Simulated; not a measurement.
**BH₂− (triplet): one geometry, many settings**

Aim: run BH₂− (triplet) at one geometry under a spread of methods and options, and see what each costs and gives.

The runs use an electronic-structure code, Gaussian basis; the settings change from run to run.

16 further runs of the same task are left out: 6 that didn't finish, 10 set aside as unsound or not needed.

## (1) The geometry

The geometry is a PBE0/def2-TZVPD stationary point (not a proven minimum) of the parent state, kept for this charge and spin.

3 atoms, charge -1, spin multiplicity 3.

Atoms are counted from 1 here; the program's logs count them from 0.

Bond lengths: B1–H2 1.247 Å, B1–H3 1.247 Å. Angles: H2–B1–H3 102.0°.

## (2) BCCD(T) on ROHF/6-31++G**

Input file in.yaml:

```yaml
crystal:
  periodic: [false, false, false]
  atoms:
    - {symbol: B, position_ang: [0.000000, -0.123368, 0.000000]}
    - {symbol: H, position_ang: [0.000000, 0.661614, -0.969076]}
    - {symbol: H, position_ang: [0.000000, 0.661614, 0.969076]}
basis:
  gaussian: {orbitals: "6-31++G**"}
total_charge: -1
magnetization: {spin_polarized: false, initial_magnetization: 2}
correlation: {method: bccd_t, electrons: all}
```

Started as:

```bash
dft run in.yaml --threads 1 --pin off --events-out ev --progress --plain --max-ram 2393MiB
```

Log:

```text
Functional definition: HF
  name "HF"
  cite "Fock, Z. Phys. 61, 126 (1930) doi:10.1007/BF01340294"
  parent pbe
  exchange = exact_x
  correlation = 0
279 factors; integrals over basis functions are off by at most 1.0e-3 eV
mean field evaluation 1: about -697.6523 eV, gradient 1.5e1 eV
mean field evaluation 2: about -697.6541 eV, gradient 1.5e1 eV
mean field evaluation 4: about -699.9619 eV, gradient 1.8e0 eV
mean field evaluation 8: about -700.0171 eV, gradient 4.8e-3 eV
mean field evaluation 16: about -699.9649 eV, gradient 1.8e0 eV
mean field evaluation 32: about -698.2628 eV, gradient 1.5e-2 eV
mean field evaluation 64: about -698.0429 eV, gradient 3.5e-2 eV
mean field -700.01714315 eV, -25.7251555222 hartree, gradient 1.5e-6 eV, S^2 2.000000; 1 other end points of the search recorded, 0 dependent functions left out
determinant -700.01714315 eV, -25.7251555222 hartree, with singles and doubles -702.86229948 eV, -25.8297130889 hartree
determinant -698.26278234 eV, -25.6606839514 hartree, with singles and doubles -700.91934919 eV, -25.7583109824 hartree
reference -700.01714315 eV, -25.7251555222 hartree; 5, 3 occupied and 26, 28 virtual orbitals, 279 factors
second order -2.32982110 eV of doubles, -0.02632491 eV of singles
cycle   1  -2.84295664 eV  change    2.2e-3 eV  update   3.9e-3
cycle   2  -2.84133323 eV  change    1.6e-3 eV  update   1.4e-3
cycle   3  -2.84100343 eV  change    3.3e-4 eV  update   8.8e-4
cycle   4  -2.84100756 eV  change   -4.1e-6 eV  update   3.2e-4
cycle   5  -2.84099353 eV  change    1.4e-5 eV  update   8.6e-5
cycle   6  -2.84099316 eV  change    3.7e-7 eV  update   2.7e-5
cycle   7  -2.84099852 eV  change   -5.4e-6 eV  update   9.0e-6
perturbative correction -0.06905788 eV, -0.0025378302 hartree
Total energy: -702.92719955 eV, -25.8320981224 hartree
```

It took 0.66 s on 1 thread of Arm Neoverse V2, shared host.

From the report: correlation -2.9101 eV; largest double amplitude 0.04.

## (3) CCSDT(Q)/B on ROHF/6-31G

in.yaml, as its differences from that of step 2:

```diff
@@ -7,5 +7,5 @@
 basis:
-  gaussian: {orbitals: "6-31++G**"}
+  gaussian: {orbitals: 6-31G}
 total_charge: -1
 magnetization: {spin_polarized: false, initial_magnetization: 2}
-correlation: {method: bccd_t, electrons: all}
+correlation: {method: ccsdt_q_b, electrons: outside_noble_gas}
```

Launched as before.

Log:

```text
Functional definition: HF
  name "HF"
  cite "Fock, Z. Phys. 61, 126 (1930) doi:10.1007/BF01340294"
  parent pbe
  exchange = exact_x
  correlation = 0
290 factors; integrals over basis functions are off by at most 7.0e-8 eV
mean field evaluation 1: about -697.7416 eV, gradient 1.1e1 eV
mean field evaluation 2: about -697.7409 eV, gradient 1.0e1 eV
mean field evaluation 4: about -698.9103 eV, gradient 6.9e-1 eV
mean field evaluation 8: about -698.9165 eV, gradient 5.7e-4 eV
mean field evaluation 16: about -698.9165 eV, gradient 2.4e-6 eV
mean field -698.91654303 eV, -25.6847092136 hartree, gradient 2.4e-6 eV, S^2 2.000000; 0 other end points of the search recorded, 0 dependent functions left out
1 core orbitals not correlated: weight in the atoms' cores, before any rotation towards them, 1.000 or more for the frozen orbitals, at most 0.000 for the correlated occupied ones
reference -698.91654303 eV, -25.6847092136 hartree; 4, 2 occupied and 8, 10 virtual orbitals, 290 factors
second order -1.19244586 eV of doubles, -0.03056379 eV of singles
cycle   1  -1.51200137 eV  change   -2.9e-1 eV  update   4.5e-2
cycle   2  -1.66433585 eV  change   -1.5e-1 eV  update   1.9e-2
cycle   3  -1.67778263 eV  change   -1.3e-2 eV  update   5.9e-3
cycle   4  -1.67779047 eV  change   -7.8e-6 eV  update   2.2e-3
cycle   5  -1.67811737 eV  change   -3.3e-4 eV  update   8.7e-4
cycle   6  -1.67875332 eV  change   -6.4e-4 eV  update   2.2e-4
cycle   7  -1.67868117 eV  change    7.2e-5 eV  update   5.5e-5
cycle   8  -1.67865793 eV  change    2.3e-5 eV  update   2.0e-5
cycle   9  -1.67867180 eV  change   -1.4e-5 eV  update   6.5e-6
cycle  10  -1.67866772 eV  change    4.1e-6 eV  update   2.0e-6
cycle  11  -1.67866834 eV  change   -6.2e-7 eV  update   6.4e-7
perturbative correction -0.00015674 eV, -0.0000057601 hartree
Total energy: -700.59536811 eV, -25.7464048974 hartree
```

Run time: 1.3 s. Hardware: 1 thread of Arm Neoverse V2, shared host.

From the report: correlation -1.6788 eV; T1 0.019; largest double amplitude 0.05.

## (4) BCCD on ROHF/cc-pVTZ

in.yaml, as its differences from that of step 3:

```diff
@@ -7,5 +7,7 @@
 basis:
-  gaussian: {orbitals: 6-31G}
+  gaussian: {orbitals: cc-pVTZ}
 total_charge: -1
 magnetization: {spin_polarized: false, initial_magnetization: 2}
-correlation: {method: ccsdt_q_b, electrons: outside_noble_gas}
+hamiltonian: {pseudopotentials: {relativity: none}}
+correlation: {method: bccd, electrons: outside_noble_gas, diis_vectors: 4}
+scf: {lower_state_search: full}
```

Launched as before.

Log, cut to the lines that bear on the results:

```text
Functional definition: HF
  name "HF"
  cite "Fock, Z. Phys. 61, 126 (1930) doi:10.1007/BF01340294"
  parent pbe
[...]
327 factors; integrals over basis functions are off by at most 6.8e-4 eV
[...]
mean field -700.01786404 eV, -25.7251820145 hartree, gradient 8.0e-6 eV, S^2 2.000000; 4 other end points of the search recorded, 0 dependent functions left out
1 core orbitals not correlated: weight in the atoms' cores, before any rotation towards them, 1.000 or more for the frozen orbitals, at most 0.000 for the correlated occupied ones
reference -700.01786404 eV, -25.7251820145 hartree; 4, 2 occupied and 53, 55 virtual orbitals, 327 factors
second order -2.77421050 eV of doubles, -0.03608568 eV of singles
cycle   1  -3.19430255 eV  change   -3.8e-1 eV  update   4.7e-2
[...]
cycle  10  -3.32316686 eV  change    1.4e-6 eV  update   2.2e-6
Total energy: -703.34103091 eV, -25.8473061441 hartree
```

Wall time 1.1 s (1 thread of Arm Neoverse V2, shared host).

From the report: correlation -3.3232 eV; largest double amplitude 0.04.

## (5) CISD/cc-pVTZ-DK

Input file in.yaml:

```yaml
crystal:
  periodic: [false, false, false]
  atoms:
    - {symbol: B, position_ang: [0.000000, -0.123368, 0.000000]}
    - {symbol: H, position_ang: [0.000000, 0.661614, -0.969076]}
    - {symbol: H, position_ang: [0.000000, 0.661614, 0.969076]}
basis:
  gaussian: {orbitals: cc-pVTZ-DK, point_charges: [{charge: -0.50, position_ang: [2.594, -0.514, 0.528]}]}
total_charge: -1
magnetization: {spin_polarized: false, initial_magnetization: 2}
correlation: {active_space: {ras: {orbitals: [2, 2, 53], electrons: 6, max_holes: 2, max_particles: 2}, fixed_orbitals: true}}
output: {forces: true}
```

Launched as before.

Log, cut to the lines that bear on the results:

```text
Functional definition: HF
  name "HF"
  cite "Fock, Z. Phys. 61, 126 (1930) doi:10.1007/BF01340294"
  parent pbe
[...]
327 factors; integrals over basis functions are off by at most 8.2e-4 eV
[...]
mean field -697.63099558 eV, -25.6374662164 hartree, gradient 4.7e-6 eV, S^2 2.000000; 0 other end points of the search recorded, 0 dependent functions left out
reference -697.63099558 eV, -25.6374662164 hartree; 5, 3 occupied and 53, 55 virtual orbitals, 327 factors
state -700.86853187 eV, -25.7564434805 hartree
[...]
Total energy: -700.86853187 eV, -25.7564434805 hartree
Relativity: scalar
Atom 0 at     0.000000    -0.123368     0.000000 Å, force    -0.684637     1.945996    -0.064132 eV/Å
Atom 1 at     0.000000     0.661614    -0.969076 Å, force    -0.035156    -0.875049    -0.400908 eV/Å
Atom 2 at     0.000000     0.661614     0.969076 Å, force     0.021132    -0.961491     0.301802 eV/Å
Dipole moment:     0.221612     0.098383     0.045125 e Å
```

Wall time 3.4 s (1 thread of Arm Neoverse V2, shared host); peak memory 0.5 GiB.

From the report: 111,263 determinants.

## (6) NEVPT4(SD)(6,4)/6-31++G**

Input file in.yaml:

```yaml
crystal:
  periodic: [false, false, false]
  atoms:
    - {symbol: B, position_ang: [0.000000, -0.123368, 0.000000]}
    - {symbol: H, position_ang: [0.000000, 0.661614, -0.969076]}
    - {symbol: H, position_ang: [0.000000, 0.661614, 0.969076]}
basis:
  gaussian: {orbitals: "6-31++G**"}
total_charge: -1
magnetization: {spin_polarized: false, initial_magnetization: 2}
correlation: {method: fic_nevpt4_sd, electrons: all, active_space: {window: {electrons: 6, orbitals: 4}, states: [{multiplicity: 3, weights: [0.5, 1]}]}}
```

The command is unchanged.

Log:

```text
Functional definition: HF
  name "HF"
  cite "Fock, Z. Phys. 61, 126 (1930) doi:10.1007/BF01340294"
  parent pbe
  exchange = exact_x
  correlation = 0
501 factors; integrals over basis functions are off by at most 2.0e-7 eV
mean field evaluation 1: about -697.6523 eV, gradient 1.5e1 eV
mean field evaluation 2: about -697.6541 eV, gradient 1.5e1 eV
mean field evaluation 4: about -699.9619 eV, gradient 1.8e0 eV
mean field evaluation 8: about -700.0172 eV, gradient 4.8e-3 eV
mean field -700.01715596 eV, -25.7251559927 hartree, gradient 1.5e-6 eV, S^2 2.000000; 0 other end points of the search recorded, 0 dependent functions left out
reference -700.01715596 eV, -25.7251559927 hartree; 5, 3 occupied and 26, 28 virtual orbitals, 501 factors
state -699.69637643 eV, -25.7133675626 hartree
state -694.72279963 eV, -25.5305919863 hartree
state -699.69637643 eV, -25.7133675626 hartree; corrected -702.82293523 eV, -25.8282664794 hartree
state -694.72279963 eV, -25.5305919863 hartree; corrected -698.15469311 eV, -25.6567117456 hartree
Total energy: -699.71077382 eV, -25.7138966568 hartree
```

It took 0.42 s on 1 thread of Arm Neoverse V2, shared host.

From the report: 4 determinants; active occupations (of the averaged states) 2.00, 1.67, 1.33, 1.00.

## (7) NEVPT2(2,5)/6-31++G**

in.yaml, as its differences from that of step 6:

```diff
@@ -10,2 +10,4 @@
 magnetization: {spin_polarized: false, initial_magnetization: 2}
-correlation: {method: fic_nevpt4_sd, electrons: all, active_space: {window: {electrons: 6, orbitals: 4}, states: [{multiplicity: 3, weights: [0.5, 1]}]}}
+hamiltonian: {pseudopotentials: {relativity: none}}
+correlation: {method: sc_nevpt2, electrons: outside_noble_gas, active_space: {window: {electrons: 2, orbitals: 5}, states: [{multiplicity: 3, weights: [1, 1]}]}}
+scf: {lower_state_search: full}
```

Same command.

Log, cut to the lines that bear on the results:

```text
Functional definition: HF
  name "HF"
  cite "Fock, Z. Phys. 61, 126 (1930) doi:10.1007/BF01340294"
  parent pbe
[...]
501 factors; integrals over basis functions are off by at most 2.0e-7 eV
[...]
mean field -700.01715596 eV, -25.7251559927 hartree, gradient 1.5e-6 eV, S^2 2.000000; 4 other end points of the search recorded, 0 dependent functions left out
reference -700.01715596 eV, -25.7251559927 hartree; 5, 3 occupied and 26, 28 virtual orbitals, 501 factors
state -700.11814225 eV, -25.7288671706 hartree
state -698.24926340 eV, -25.6601871395 hartree
state -700.11814225 eV, -25.7288671706 hartree; corrected -702.31349878 eV, -25.8095450350 hartree
state -698.24926340 eV, -25.6601871395 hartree; corrected -700.28934187 eV, -25.7351586407 hartree
Total energy: -701.30142033 eV, -25.7723518379 hartree
```

Wall time 0.45 s (1 thread of Arm Neoverse V2, shared host).

From the report: 12 determinants; active occupations (of the averaged states) 0.99, 0.50, 0.50, 0.01, 0.01.

## (8) HF/aug-cc-pVDZ

Input file in.yaml:

```yaml
crystal:
  periodic: [false, false, false]
  atoms:
    - {symbol: B, position_ang: [0.000000, -0.123368, 0.000000]}
    - {symbol: H, position_ang: [0.000000, 0.661614, -0.969076]}
    - {symbol: H, position_ang: [0.000000, 0.661614, 0.969076]}
basis:
  gaussian: {orbitals: aug-cc-pVDZ}
total_charge: -1
magnetization: {spin_polarized: true, initial_magnetization: 2}
hamiltonian: {xc: hf}
output: {orbitals: {seedname: orbitals}}
```

Same command.

Log:

```text
Functional definition: HF
  name "HF"
  cite "Fock, Z. Phys. 61, 126 (1930) doi:10.1007/BF01340294"
  parent pbe
  exchange = exact_x
  correlation = 0
422 factors; their error is unknown
mean field evaluation 1: about -698.3594 eV, gradient 1.0e1 eV
mean field evaluation 2: about -699.7598 eV, gradient 4.4e0 eV
mean field evaluation 4: about -700.0727 eV, gradient 6.3e-1 eV
mean field evaluation 8: about -700.0859 eV, gradient 4.9e-2 eV
mean field evaluation 16: about -699.2463 eV, gradient 4.4e0 eV
mean field evaluation 32: about -698.8858 eV, gradient 3.4e0 eV
mean field evaluation 64: about -698.2107 eV, gradient 3.8e0 eV
mean field evaluation 96: about -699.7598 eV, gradient 4.4e0 eV
mean field -700.10895014 eV, -25.7285293669 hartree, gradient 3.1e-5 eV, S^2 2.007666; 2 other end points of the search recorded, 0 dependent functions left out
reference -700.10895014 eV, -25.7285293669 hartree; 5, 3 occupied and 36, 38 virtual orbitals, 422 factors
Total energy: -700.10895014 eV, -25.7285293669 hartree
```

Run time: 0.18 s. Hardware: 1 thread of Arm Neoverse V2, shared host.

From the report: ⟨S²⟩ of the determinant 2.008 (pure triplet: 2.00).

## (9) CASCI(6,7)/6-31++G**

Input file in.yaml:

```yaml
crystal:
  periodic: [false, false, false]
  atoms:
    - {symbol: B, position_ang: [0.000000, -0.123368, 0.000000]}
    - {symbol: H, position_ang: [0.000000, 0.661614, -0.969076]}
    - {symbol: H, position_ang: [0.000000, 0.661614, 0.969076]}
basis:
  gaussian: {orbitals: "6-31++G**"}
total_charge: -1
magnetization: {spin_polarized: false, initial_magnetization: 2}
correlation: {active_space: {window: {electrons: 6, orbitals: 7}, fixed_orbitals: true, states: [{multiplicity: 3, weights: [0.5, 1]}, {multiplicity: 5, weights: [1]}]}}
output: {forces: true}
```

Same command.

Log, cut to the lines that bear on the results:

```text
Functional definition: HF
  name "HF"
  cite "Fock, Z. Phys. 61, 126 (1930) doi:10.1007/BF01340294"
  parent pbe
[...]
501 factors; integrals over basis functions are off by at most 2.0e-7 eV
[...]
mean field -700.01715596 eV, -25.7251559927 hartree, gradient 1.5e-6 eV, S^2 2.000000; 0 other end points of the search recorded, 0 dependent functions left out
reference -700.01715596 eV, -25.7251559927 hartree; 5, 3 occupied and 26, 28 virtual orbitals, 501 factors
state -700.03967725 eV, -25.7259836349 hartree
state -697.91340399 eV, -25.6478445338 hartree
state -693.67392128 eV, -25.4920464181 hartree
[...]
Total energy: -696.64286556 eV, -25.6011531077 hartree
Atom 0 at     0.000000    -0.123368     0.000000 Å, force    -0.000000     0.838011     0.000000 eV/Å
Atom 1 at     0.000000     0.661614    -0.969076 Å, force     0.000000    -0.419005     0.342645 eV/Å
Atom 2 at     0.000000     0.661614     0.969076 Å, force     0.000000    -0.419005    -0.342645 eV/Å
Dipole moment:     0.000000    -0.460646     0.000000 e Å
```

Wall time 0.24 s (1 thread of Arm Neoverse V2, shared host).

From the report: 304 determinants; active occupations (of the averaged states) 1.99, 1.60, 1.00, 0.80, 0.60, 0.00, 0.00.

## (10) CASSCF(6,4)/6-31++G**

Input file in.yaml:

```yaml
crystal:
  periodic: [false, false, false]
  atoms:
    - {symbol: B, position_ang: [0.000000, -0.123368, 0.000000]}
    - {symbol: H, position_ang: [0.000000, 0.661614, -0.969076]}
    - {symbol: H, position_ang: [0.000000, 0.661614, 0.969076]}
basis:
  gaussian: {orbitals: "6-31++G**"}
total_charge: -1
magnetization: {spin_polarized: false, initial_magnetization: 2}
correlation: {active_space: {window: {electrons: 6, orbitals: 4}}}
scf: {lower_state_search: full}
```

The command is unchanged.

Log:

```text
Functional definition: HF
  name "HF"
  cite "Fock, Z. Phys. 61, 126 (1930) doi:10.1007/BF01340294"
  parent pbe
  exchange = exact_x
  correlation = 0
279 factors; integrals over basis functions are off by at most 1.0e-3 eV
mean field evaluation 1: about -697.6523 eV, gradient 1.5e1 eV
mean field evaluation 2: about -697.6541 eV, gradient 1.5e1 eV
mean field evaluation 4: about -699.9619 eV, gradient 1.8e0 eV
mean field evaluation 8: about -700.0171 eV, gradient 4.8e-3 eV
mean field evaluation 16: about -682.5567 eV, gradient 3.3e1 eV
mean field evaluation 32: about -697.8598 eV, gradient 2.8e0 eV
mean field evaluation 64: about -700.0171 eV, gradient 1.4e-6 eV
mean field -700.01714315 eV, -25.7251555222 hartree, gradient 1.5e-6 eV, S^2 2.000000; 4 other end points of the search recorded, 0 dependent functions left out
reference -700.01714315 eV, -25.7251555222 hartree; 5, 3 occupied and 26, 28 virtual orbitals, 279 factors
state -700.01714315 eV, -25.7251555222 hartree
Total energy: -700.01714315 eV, -25.7251555222 hartree
```

It took 0.21 s on 1 thread of Arm Neoverse V2, shared host.

From the report: 16 determinants; active occupations 2.00, 2.00, 1.00, 1.00. With so small a space the active step adds no correlation: the energy is the mean field's.

## (11) All runs side by side

Where basis and cores are those of an earlier FCI/6-31++G** run (-702.8153 eV), and the state is the same kind, the miss against it is given.

```
                                             level         correlated  functions  energy (eV)  from FCI (meV)    time
                         BCCD(T) on ROHF/6-31++G**                all         31    -702.9272                  0.66 s
                          CCSDT(Q)/B on ROHF/6-31G  outside noble gas         13    -700.5954                   1.3 s
                              BCCD on ROHF/cc-pVTZ  outside noble gas         58    -703.3410                   1.1 s
           CISD/cc-pVTZ-DK (beside a point charge)            valence         58    -700.8685                   3.4 s
NEVPT4(SD)(6,4)/6-31++G** (mean of several states)                all         31    -699.7108                  0.42 s
    NEVPT2(2,5)/6-31++G** (mean of several states)  outside noble gas         31    -701.3014                  0.45 s
                                    HF/aug-cc-pVDZ                            41    -700.1090                  0.18 s
     CASCI(6,7)/6-31++G** (mean of several states)                            31    -696.6429                  0.24 s
                             CASSCF(6,4)/6-31++G**                            31    -700.0171          2798.2  0.21 s
```

## (12) Summary of results

| quantity | value |
| --- | --- |
| runs | 9 |
| quickest | HF/aug-cc-pVDZ, 0.18 s |
| slowest | CISD/cc-pVTZ-DK (beside a point charge), 3.4 s |

**Reading.** Total energies in different bases, with other cores or another treatment of relativity can't be set against each other. CISD/cc-pVTZ-DK (beside a point charge) took 19 times as long as HF/aug-cc-pVDZ; the jobs differ in more than the method. Hartree-Fock, CASSCF and CASCI lack dynamic correlation by design.
